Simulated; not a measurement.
# SiH4O (triplet): one geometry, many settings at distance Si1–H5 along a hydrogen transfer = 1.848 Å

What do other methods and options give for SiH4O (triplet) at this geometry, and how long do they take?

The runs use an electronic-structure code, Gaussian basis; the settings change from run to run.

10 further runs of the same task are left out: 1 for a mislabelled method, 9 that didn't finish.

**1. The system**

The geometry derives from fragments relaxed apart (PBE0/def2-TZVP) and kept rigid, so it is no stationary point. A hydrogen atom is moved between rigid fragments.

6 atoms, charge 0, spin multiplicity 3.

Atoms are counted from 1 here; the program's logs count them from 0.

Bond lengths: Si1–H2 1.485 Å, Si1–H3 1.485 Å, Si1–H4 1.485 Å, H5–O6 0.990 Å. Angles: H2–Si1–H3 109.5°, H2–Si1–H4 109.5°, H3–Si1–H4 109.5°.

Geometry (Å):

```xyz
6
H4OSi
Si   -0.9513    0.0000    0.0000
H    -1.4462    1.3997    0.0000
H    -1.4462   -0.6999    1.2122
H    -1.4462   -0.6999   -1.2122
H     0.8967    0.0000    0.0000
O     1.8867    0.0000    0.0000
```

**2. BCCD on UHF/STO-3G**

in.yaml

```yaml
crystal:
  periodic: [false, false, false]
  atoms:
    - {symbol: Si, position_ang: [-0.951283, 0.000000, 0.000000]}
    - {symbol: H, position_ang: [-1.446155, 1.399708, 0.000000]}
    - {symbol: H, position_ang: [-1.446155, -0.699854, 1.212183]}
    - {symbol: H, position_ang: [-1.446155, -0.699854, -1.212183]}
    - {symbol: H, position_ang: [0.896717, 0.000000, 0.000000]}
    - {symbol: O, position_ang: [1.886717, 0.000000, 0.000000]}
basis:
  gaussian: {orbitals: STO-3G, fitting: {mean_field: def2-universal-jkfit}, point_charges: [{charge: -1.00, position_ang: [4.597, 0.080, 0.190]}]}
magnetization: {spin_polarized: true, initial_magnetization: 2}
correlation: {method: bccd, electrons: all}
```

Command:

```bash
dft run in.yaml --threads 1 --pin off --events-out ev --progress --plain --max-ram 2393MiB
```

What it wrote:

```text
Functional definition: HF
  name "HF"
  cite "Fock, Z. Phys. 61, 126 (1930) doi:10.1007/BF01340294"
  parent pbe
  exchange = exact_x
  correlation = 0
277 factors; integrals over basis functions are off by at most 7.5e-3 eV
mean field evaluation 1: about -9839.2606 eV, gradient 9.5e0 eV
mean field evaluation 2: about -9840.1066 eV, gradient 2.6e0 eV
mean field evaluation 4: about -9840.2052 eV, gradient 4.5e-1 eV
mean field evaluation 8: about -9840.2104 eV, gradient 7.1e-3 eV
mean field evaluation 16: about -9840.2104 eV, gradient 9.5e-4 eV
mean field evaluation 32: about -9840.2114 eV, gradient 7.0e-3 eV
mean field evaluation 64: about -9840.2064 eV, gradient 5.1e-1 eV
mean field evaluation 96: about -9837.8237 eV, gradient 1.5e-1 eV
mean field -9840.21138250 eV, -361.6210983720 hartree, gradient 2.5e-10 eV, S^2 2.026547; 10 other end points of the search recorded, 0 dependent functions left out
determinant -9840.21138250 eV, -361.6210983720 hartree, with singles and doubles -9842.46583897 eV, -361.7039481194 hartree
determinant -9840.21115659 eV, -361.6210900702 hartree, with singles and doubles -9842.46561623 eV, -361.7039399337 hartree
determinant -9840.21016926 eV, -361.6210537862 hartree, with singles and doubles -9842.46464020 eV, -361.7039040650 hartree
determinant -9837.82402134 eV, -361.5333644675 hartree, with singles and doubles -9839.86221348 eV, -361.6082666473 hartree
determinant -9840.21138250 eV, -361.6210983720 hartree, with singles and doubles -9842.46573680 eV, -361.7039443646 hartree
determinant -9840.21115659 eV, -361.6210900702 hartree, with singles and doubles -9842.46574614 eV, -361.7039447077 hartree
determinant -9840.21016926 eV, -361.6210537862 hartree, with singles and doubles -9842.46455221 eV, -361.7039008316 hartree
reference -9840.21138250 eV, -361.6210983720 hartree; 14, 12 occupied and 4, 6 virtual orbitals, 277 factors
second order -1.49530806 eV of doubles, -0.00000000 eV of singles
cycle   1  -2.25407206 eV  change    2.8e-4 eV  update   2.6e-3
cycle   2  -2.25306028 eV  change    1.0e-3 eV  update   6.5e-4
cycle   3  -2.25280082 eV  change    2.6e-4 eV  update   2.8e-4
cycle   4  -2.25299376 eV  change   -1.9e-4 eV  update   7.9e-5
cycle   5  -2.25305806 eV  change   -6.4e-5 eV  update   2.4e-5
cycle   6  -2.25305927 eV  change   -1.2e-6 eV  update   9.2e-6
Total energy: -9842.46444177 eV, -361.7038967729 hartree
```

Run time: 1.2 s. Hardware: 1 thread of Arm Neoverse V2, shared host.

From the report: ⟨S²⟩ of the determinant 2.027 (pure triplet: 2.00); correlation -2.2531 eV; largest double amplitude 0.08.

**3. CCSD on ROHF/cc-pVDZ**

in.yaml: that of step 2 with these lines changed.

```diff
@@ -10,4 +10,6 @@
 basis:
-  gaussian: {orbitals: STO-3G, fitting: {mean_field: def2-universal-jkfit}, point_charges: [{charge: -1.00, position_ang: [4.597, 0.080, 0.190]}]}
-magnetization: {spin_polarized: true, initial_magnetization: 2}
-correlation: {method: bccd, electrons: all}
+  gaussian: {orbitals: cc-pVDZ}
+magnetization: {spin_polarized: false, initial_magnetization: 2}
+correlation: {method: ccsd, electrons: valence}
+accuracy: high
+output: {forces: true}
```

Same command.

What it wrote:

```text
Functional definition: HF
  name "HF"
  cite "Fock, Z. Phys. 61, 126 (1930) doi:10.1007/BF01340294"
  parent pbe
  exchange = exact_x
  correlation = 0
1104 factors; integrals over basis functions are off by at most 3.9e-9 eV
mean field evaluation 1: about -9948.1206 eV, gradient 4.0e1 eV
mean field evaluation 2: about -9948.1420 eV, gradient 4.0e1 eV
mean field evaluation 4: about -9958.1743 eV, gradient 1.2e1 eV
mean field evaluation 8: about -9959.0181 eV, gradient 4.5e-1 eV
mean field evaluation 16: about -9959.0207 eV, gradient 5.6e-6 eV
mean field evaluation 32: about -9959.0207 eV, gradient 1.0e-3 eV
mean field evaluation 64: about -9959.0207 eV, gradient 3.2e-6 eV
mean field evaluation 96: about -9950.1425 eV, gradient 1.5e1 eV
mean field evaluation 128: about -9959.0207 eV, gradient 1.0e-3 eV
mean field evaluation 160: about -9954.4727 eV, gradient 1.1e-2 eV
mean field evaluation 192: about -9953.8909 eV, gradient 1.7e1 eV
mean field evaluation 224: about -9959.0207 eV, gradient 3.5e-2 eV
mean field evaluation 256: about -9953.0326 eV, gradient 3.8e-4 eV
mean field evaluation 288: about -9950.9217 eV, gradient 4.1e0 eV
mean field evaluation 320: about -9952.5988 eV, gradient 4.7e-4 eV
mean field evaluation 352: about -9950.3146 eV, gradient 5.7e0 eV
mean field evaluation 384: about -9951.5220 eV, gradient 4.1e-3 eV
mean field evaluation 416: about -9945.6410 eV, gradient 1.3e1 eV
mean field evaluation 448: about -9947.6286 eV, gradient 6.4e-2 eV
mean field -9959.02072610 eV, -365.9872612173 hartree, gradient 7.9e-8 eV, S^2 2.000000; 5 other end points of the search recorded, 0 dependent functions left out
mean field evaluation 480: about -9957.3544 eV, gradient 1.5e1 eV
6 core orbitals not correlated: weight in the atoms' cores, before any rotation towards them, 1.000 or more for the frozen orbitals, at most 0.000 for the correlated occupied ones
reference -9959.02072610 eV, -365.9872612173 hartree; 8, 6 occupied and 38, 40 virtual orbitals, 1104 factors
second order -6.93139092 eV of doubles, -0.12645308 eV of singles
cycle   1  -7.84653641 eV  change   -7.9e-1 eV  update   6.7e-2
cycle   2  -8.12816957 eV  change   -2.8e-1 eV  update   2.4e-2
cycle   3  -8.16740738 eV  change   -3.9e-2 eV  update   1.1e-2
cycle   4  -8.16454809 eV  change    2.9e-3 eV  update   4.0e-3
cycle   5  -8.16398887 eV  change    5.6e-4 eV  update   1.3e-3
cycle   6  -8.16402846 eV  change   -4.0e-5 eV  update   5.0e-4
cycle   7  -8.16403885 eV  change   -1.0e-5 eV  update   1.7e-4
cycle   8  -8.16409786 eV  change   -5.9e-5 eV  update   6.1e-5
cycle   9  -8.16411874 eV  change   -2.1e-5 eV  update   2.3e-5
cycle  10  -8.16411158 eV  change    7.2e-6 eV  update   9.7e-6
cycle  11  -8.16411048 eV  change    1.1e-6 eV  update   4.6e-6
cycle  12  -8.16411002 eV  change    4.5e-7 eV  update   2.1e-6
cycle  13  -8.16411113 eV  change   -1.1e-6 eV  update   7.6e-7
cycle  14  -8.16411156 eV  change   -4.3e-7 eV  update   3.4e-7
cycle  15  -8.16411154 eV  change    2.2e-8 eV  update   1.5e-7
cycle  16  -8.16411149 eV  change    5.1e-8 eV  update   6.6e-8
cycle  17  -8.16411147 eV  change    2.6e-8 eV  update   3.3e-8
cycle  18  -8.16411147 eV  change   -3.8e-9 eV  update   2.0e-8
cycle  19  -8.16411120 eV  change    2.7e-7 eV  update   6.0e-8
cycle  20  -8.16411118 eV  change    1.8e-8 eV  update   1.7e-8
cycle  21  -8.16411117 eV  change    7.2e-9 eV  update   4.9e-9
cycle  22  -8.16411117 eV  change    1.3e-9 eV  update   2.0e-9
cycle  23  -8.16411117 eV  change   1.9e-10 eV  update  7.8e-10
the calculation of the forces begins
Total energy: -9967.18483727 eV, -366.2872867691 hartree
Atom 0 at    -0.951283     0.000000     0.000000 Å, force    -1.733147    -0.051642     0.000000 eV/Å
Atom 1 at    -1.446155     1.399708     0.000000 Å, force     0.088469     0.181858    -0.000000 eV/Å
Atom 2 at    -1.446155    -0.699854     1.212183 Å, force     0.076873    -0.071698     0.150351 eV/Å
Atom 3 at    -1.446155    -0.699854    -1.212183 Å, force     0.076873    -0.071698    -0.150351 eV/Å
Atom 4 at     0.896717     0.000000     0.000000 Å, force    -0.226639     0.002166    -0.000000 eV/Å
Atom 5 at     1.886717     0.000000     0.000000 Å, force     1.717571     0.011015    -0.000000 eV/Å
Dipole moment:    -0.316504     0.001141    -0.000000 e Å
```

It took 14 s on 1 thread of Arm Neoverse V2, shared host; peak memory 0.29 GiB.

From the report: correlation -8.1641 eV; T1 0.018; largest double amplitude 0.03.

**4. HF/def2-mTZVP**

in.yaml: that of step 3 with these lines changed.

```diff
@@ -10,6 +10,5 @@
 basis:
-  gaussian: {orbitals: cc-pVDZ}
+  gaussian: {orbitals: def2-mTZVP, fitting: {mean_field: def2-universal-jkfit}}
 magnetization: {spin_polarized: false, initial_magnetization: 2}
-correlation: {method: ccsd, electrons: valence}
-accuracy: high
-output: {forces: true}
+hamiltonian: {xc: hf}
+output: {orbitals: {seedname: orbitals}}
```

Launched as before.

What it wrote:

```text
Functional definition: HF
  name "HF"
  cite "Fock, Z. Phys. 61, 126 (1930) doi:10.1007/BF01340294"
  parent pbe
  exchange = exact_x
  correlation = 0
277 factors; integrals over basis functions are off by at most 8.8e-1 eV
mean field evaluation 1: about -9946.0345 eV, gradient 4.7e1 eV
mean field evaluation 2: about -9927.6291 eV, gradient 9.4e1 eV
mean field evaluation 4: about -9959.3966 eV, gradient 4.9e0 eV
mean field evaluation 8: about -9959.5612 eV, gradient 2.4e-4 eV
mean field evaluation 16: about -9959.5609 eV, gradient 2.9e-1 eV
mean field evaluation 32: about -9959.5612 eV, gradient 1.3e-4 eV
mean field evaluation 64: about -9954.6541 eV, gradient 1.1e1 eV
mean field evaluation 96: about -9951.7594 eV, gradient 1.2e1 eV
mean field evaluation 128: about -9946.6631 eV, gradient 5.0e0 eV
mean field -9959.56117680 eV, -366.0071224145 hartree, gradient 5.3e-6 eV, S^2 2.000000; 3 other end points of the search recorded, 0 dependent functions left out
reference -9959.56117680 eV, -366.0071224145 hartree; 14, 12 occupied and 44, 46 virtual orbitals, 277 factors
Total energy: -9959.56117680 eV, -366.0071224145 hartree
```

Wall time 0.72 s (1 thread of Arm Neoverse V2, shared host).

**5. MRCISD+Q(4,4)/6-31G**

in.yaml: that of step 4 with these lines changed.

```diff
@@ -10,5 +10,5 @@
 basis:
-  gaussian: {orbitals: def2-mTZVP, fitting: {mean_field: def2-universal-jkfit}}
+  gaussian: {orbitals: 6-31G}
 magnetization: {spin_polarized: false, initial_magnetization: 2}
-hamiltonian: {xc: hf}
-output: {orbitals: {seedname: orbitals}}
+correlation: {method: fic_mrcisd_q, electrons: outside_noble_gas, active_space: {window: {electrons: 4, orbitals: 4}, states: [{multiplicity: 3, weights: [0.5, 1, 1]}], root: 2}}
+scf: {lower_state_search: off}
```

Same command.

What it wrote:

```text
Functional definition: HF
  name "HF"
  cite "Fock, Z. Phys. 61, 126 (1930) doi:10.1007/BF01340294"
  parent pbe
  exchange = exact_x
  correlation = 0
these checks for a lower state are left out or cut short: stability, starts, cluster_reference, orbital_swaps, neighbouring_geometries, increment
605 factors; integrals over basis functions are off by at most 5.0e-8 eV
mean field evaluation 1: about -9945.1130 eV, gradient 4.1e1 eV
mean field evaluation 2: about -9945.1169 eV, gradient 4.1e1 eV
mean field evaluation 4: about -9956.0316 eV, gradient 7.7e0 eV
mean field evaluation 8: about -9956.6472 eV, gradient 5.0e-1 eV
mean field evaluation 16: about -9956.6486 eV, gradient 2.6e-6 eV
mean field -9956.64863972 eV, -365.9000886509 hartree, gradient 2.6e-6 eV, S^2 2.000000; 0 other end points of the search recorded, 0 dependent functions left out
reference -9956.64863972 eV, -365.9000886509 hartree; 14, 12 occupied and 16, 18 virtual orbitals, 605 factors
state -9956.52985688 eV, -365.8957234622 hartree
state -9950.92045557 eV, -365.6895817661 hartree
state -9949.51463602 eV, -365.6379188503 hartree
contracted CI cycle   1: correlation 0.00000000 eV, 0.0000000000 hartree, residual 1.82e1 eV
contracted CI cycle   2: correlation -4.37122428 eV, -0.1606395294 hartree, residual 2.90e0 eV
contracted CI cycle   3: correlation -4.52303548 eV, -0.1662184880 hartree, residual 7.25e-1 eV
contracted CI cycle   4: correlation -4.53304623 eV, -0.1665863763 hartree, residual 2.04e-1 eV
contracted CI cycle   5: correlation -4.53408394 eV, -0.1666245117 hartree, residual 6.72e-2 eV
contracted CI cycle   6: correlation -4.53420028 eV, -0.1666287869 hartree, residual 2.65e-2 eV
contracted CI cycle   7: correlation -4.53421410 eV, -0.1666292948 hartree, residual 7.47e-3 eV
contracted CI cycle   8: correlation -4.53421532 eV, -0.1666293397 hartree, residual 2.47e-3 eV
contracted CI cycle   9: correlation -4.53421545 eV, -0.1666293444 hartree, residual 8.39e-4 eV
state -9956.52985688 eV, -365.8957234622 hartree; corrected -9961.45238174 eV, -366.0766229140 hartree
contracted CI cycle   1: correlation 0.00000000 eV, 0.0000000000 hartree, residual 1.81e1 eV
contracted CI cycle   2: correlation -4.45287558 eV, -0.1636401592 hartree, residual 2.82e0 eV
contracted CI cycle   3: correlation -4.60973576 eV, -0.1694046647 hartree, residual 6.95e-1 eV
contracted CI cycle   4: correlation -4.62045692 eV, -0.1697986599 hartree, residual 2.41e-1 eV
contracted CI cycle   5: correlation -4.62201265 eV, -0.1698558320 hartree, residual 9.95e-2 eV
contracted CI cycle   6: correlation -4.62227841 eV, -0.1698655986 hartree, residual 4.05e-2 eV
contracted CI cycle   7: correlation -4.62231500 eV, -0.1698669432 hartree, residual 1.49e-2 eV
contracted CI cycle   8: correlation -4.62232097 eV, -0.1698671626 hartree, residual 7.27e-3 eV
contracted CI cycle   9: correlation -4.62232260 eV, -0.1698672223 hartree, residual 3.56e-3 eV
contracted CI cycle  10: correlation -4.62232298 eV, -0.1698672363 hartree, residual 1.81e-3 eV
state -9950.92045557 eV, -365.6895817661 hartree; corrected -9955.98647020 eV, -365.8757543697 hartree
contracted CI cycle   1: correlation 0.00000000 eV, 0.0000000000 hartree, residual 1.82e1 eV
contracted CI cycle   2: correlation -4.48585679 eV, -0.1648521963 hartree, residual 3.10e0 eV
contracted CI cycle   3: correlation -4.66839031 eV, -0.1715601794 hartree, residual 8.85e-1 eV
contracted CI cycle   4: correlation -4.68323872 eV, -0.1721058486 hartree, residual 2.65e-1 eV
contracted CI cycle   5: correlation -4.68501818 eV, -0.1721712423 hartree, residual 9.55e-2 eV
contracted CI cycle   6: correlation -4.68537076 eV, -0.1721841995 hartree, residual 6.57e-2 eV
contracted CI cycle   7: correlation -4.68559210 eV, -0.1721923335 hartree, residual 5.95e-2 eV
contracted CI cycle   8: correlation -4.68574077 eV, -0.1721977973 hartree, residual 3.92e-2 eV
contracted CI cycle   9: correlation -4.68579391 eV, -0.1721997502 hartree, residual 2.29e-2 eV
contracted CI cycle  10: correlation -4.68581102 eV, -0.1722003790 hartree, residual 1.14e-2 eV
contracted CI cycle  11: correlation -4.68581485 eV, -0.1722005197 hartree, residual 5.60e-3 eV
contracted CI cycle  12: correlation -4.68581592 eV, -0.1722005588 hartree, residual 2.91e-3 eV
contracted CI cycle  13: correlation -4.68581619 eV, -0.1722005689 hartree, residual 1.47e-3 eV
contracted CI cycle  14: correlation -4.68581626 eV, -0.1722005714 hartree, residual 7.51e-4 eV
state -9949.51463602 eV, -365.6379188503 hartree; corrected -9954.65927829 eV, -365.8269809667 hartree
Total energy: -9954.65927829 eV, -365.8269809667 hartree
Checks for a lower state left out: stability, starts, cluster_reference, orbital_swaps, neighbouring_geometries, increment
```

Wall time 1.4 s (1 thread of Arm Neoverse V2, shared host).

From the report: 36 determinants; active occupations (of the averaged states) 1.58, 1.00, 1.00, 0.42.

**6. The runs in one table**

Where basis and cores are those of an earlier UCCSDT(Q)/cc-pVDZ run (-9967.3569 eV), and the state is the same kind, the miss against it is given.

```
                                             level         correlated  functions  energy (eV)  from UCCSDT(Q) (meV)    time
        BCCD on UHF/STO-3G (beside a point charge)                all         18   -9842.4644                         1.2 s
                              CCSD on ROHF/cc-pVDZ            valence         52   -9967.1848                 172.1    14 s
                                     HF/def2-mTZVP                            58   -9959.5612                        0.72 s
MRCISD+Q(4,4)/6-31G (excited root 2 of an average)  outside noble gas         30   -9954.6593                         1.4 s
```

**7. Outcome**

| quantity | value |
| --- | --- |
| runs | 4 |
| quickest | HF/def2-mTZVP, 0.72 s |
| slowest | CCSD on ROHF/cc-pVDZ, 14 s |

What this shows: Total energies in different bases, with other cores or another treatment of relativity can't be set against each other. CCSD on ROHF/cc-pVDZ took 19 times as long as HF/def2-mTZVP; the jobs differ in more than the method.
